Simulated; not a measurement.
# AlCN (triplet): inputs that go wrong at a displaced geometry (v1)

1 input is run for AlCN (triplet) as typed; the log has to tell whether the result can be used and what must change.

Program: an electronic-structure code, Gaussian basis. Level of theory: the settings change from run to run. These are calculated values, not measurements.

27 further runs of the same task are left out: 12 for a known fault of the program, 4 that didn't finish, 11 set aside as unsound or not needed. Runs told in other sessions of the task aren't counted.

## Step 1: The geometry

The geometry is a PBE0/def2-TZVP stationary point (not a proven minimum) with its atoms shifted at random (size 0.040 Å).

3 atoms, charge 0, spin multiplicity 3.

Atoms are counted from 1 here; the program's logs count them from 0.

Bond lengths: Al1–N2 1.804 Å, N2–C3 1.223 Å. Angles: Al1–N2–C3 176.0°.

## Step 2: Try 1

The input, in.yaml:

```yaml
crystal:
  periodic: [false, false, false]
  atoms:
    - {symbol: Al, position_ang: [-0.015433, -0.009008, 1.609306]}
    - {symbol: N, position_ang: [-0.016266, -0.025151, -0.194447]}
    - {symbol: C, position_ang: [0.031698, 0.034159, -1.414860]}
basis:
  gaussian: {orbitals: STO-3G}
magnetization: {spin_polarized: false, initial_magnetization: 2}
correlation: {method: mp2, frozen_orbitals: {Al: 9}}
accuracy: high
```

Run with:

```console
dft run in.yaml --threads 1 --pin off --events-out ev --progress --plain --max-ram 2393MiB
```

Output:

```text
Functional definition: HF
  name "HF"
  cite "Fock, Z. Phys. 61, 126 (1930) doi:10.1007/BF01340294"
  parent pbe
  exchange = exact_x
  correlation = 0
Error: "frozen_orbitals" has no count for N
```

Wall time 0.03 s (1 thread of Arm Neoverse V1, shared host).

**Diagnosis.** The run was refused. The frozen-orbital counts are incomplete or too large. Fix: leave frozen_orbitals out, or give each element a count that its core has.

## Step 3: Summary

```csv
try,level,ended,cause,time
1,MP2 on ROHF/STO-3G,refused,the frozen-orbital counts are incomplete or too large,0.03 s
```

1 refused.
